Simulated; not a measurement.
Property card for AlN

AlN:
```
AlN
1.0
    0.00000     2.18876     2.18876
    2.18876     0.00000     2.18876
    2.18876     2.18876     0.00000
Al N
1 1
Direct
  0.00000   0.00000   0.00000
  0.25000   0.25000   0.25000
```

Space group F-43m (No. 216), zinc blende; conventional cell a = 4.378 Å, b = 4.378 Å, c = 4.378 Å, α = 90.00°, β = 90.00°, γ = 90.00°.

Method: DFT-PBEsol with PAW potentials. Geometry: relaxed at this level of theory. Other levels are named where they apply.

### Cell and energy

| Quantity | Value |
|---|---|
| Volume per atom | 10.49 Å³ |
| Density | 3.25 g/cm³ |
| Formation energy from the elements (no fitted shifts) | -1.44 eV/atom |

### Electronic structure

| Quantity | Value |
|---|---|
| Band gap | 3.19 eV (indirect) |
| Valence-band maximum | at Γ |
| Conduction-band minimum | at X (3 equivalent valleys) |
| Smallest direct gap on the standard path | 4.06 eV |
| Electron effective mass | 0.32, 0.32, 0.52 mₑ (principal values) |
| Hole effective mass, band 1 of 3 at the edge | 1.4 along [100], 4.3 along [111] (mₑ) |
| Hole effective mass, band 2 of 3 at the edge | 1.4 along [100], 1.4 along [110], 4.3 along [111] (mₑ) |
| Hole effective mass, band 3 of 3 at the edge | 0.31 along [100], 0.25 along [110], 0.24 along [111] (mₑ) |
| HSE06 gap on the PBEsol cell | 4.55 eV |

### Mechanics

| Property | Value |
|---|---|
| Bulk modulus (Birch–Murnaghan fit) | 200 GPa |
| Pressure derivative B′ | 3.9 |
| Elastic constants (relaxed ions, GPa) | C11 = 286, C12 = 157, C44 = 179 |
| Mechanical stability | stable (all eigenvalues of C positive) |
| Hill bulk and shear moduli | 200 and 119 GPa |
| Young's modulus | 298 GPa |
| Poisson's ratio | 0.25 |
| Debye temperature from the elastic constants | 914 K |
| Piezoelectric stress constants (proper, relaxed ions, C/m²) | e14 = e25 = e36 = 0.58 |

### Dielectric response

| Property | Result |
|---|---|
| Electronic dielectric constant ε∞ (DFPT) | 4.65 |
| Static dielectric constant ε0 (ions relaxed, cell fixed) | 8.57 |
| Born charges (a third of the trace) | Al +2.55, N -2.55 e |

### Phonons

| Property | Result |
|---|---|
| Highest zone-centre frequency (without LO–TO term) | 649 cm⁻¹ |
| Zone-centre stability | no imaginary mode at Γ |
| Dynamical stability on the path | stable (no imaginary branch) |
| Zero-point energy | 95.8 meV/atom |
| Vibrational entropy at 300 K | 10.5 J/(K·mol of atoms) |

Measured values beside these (the calculation is for a static lattice, so differences also hold thermal and zero-point effects unless the basis says static lattice):

```tsv
quantity	measured	PBEsol	basis and source
gap (eV)	5.34	3.19; HSE06 4.55	temperature not stated; as given in Daiki Deguchi, Kazunori Sato, Hiori Kino et al., Japanese Journal of Applied Physics (2016), arXiv:1512.06930
```

Symmetry was held in the PBEsol relaxation. Signs of piezoelectric constants follow the polarity of the cell as given. The references are the lowest solids computed at this level, not always the standard phases (solids in place of the gases).

Potentials: the later of the program's two PAW sets.
